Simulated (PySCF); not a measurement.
For zinc-blende BP, PBE (PySCF, GTH pseudopotentials, Gaussian basis) gives:

```
Property                         Result
------------------------------  -------
equilibrium lattice constant a  4.548 Å
bulk modulus B0                 160 GPa
```

**Question.** What does MP2 (PySCF, GTH pseudopotentials, Gaussian basis) give for the same quantities?

**Answer.** 
- lattice constant a: 4.490 Å (drops by 1.3 %)
- bulk modulus: 179 GPa (goes up by 12 %)

For comparison: lattice constant a 4.525 Å (measured, static lattice: zero-point anharmonic expansion removed; as tabulated in Mejia-Rodriguez and Trickey (2018), arXiv:1807.09216); bulk modulus 176 GPa (measured, 0 K, zero-point effect removed, sources range from 168 to 176; as tabulated in Goldzak et al. (2022), arXiv:2208.04865).

Changes are worked out from the printed values.

Unless a cell is named, each level is at its own relaxed cell (PBE 11.76, MP2 11.31 Å³/atom).
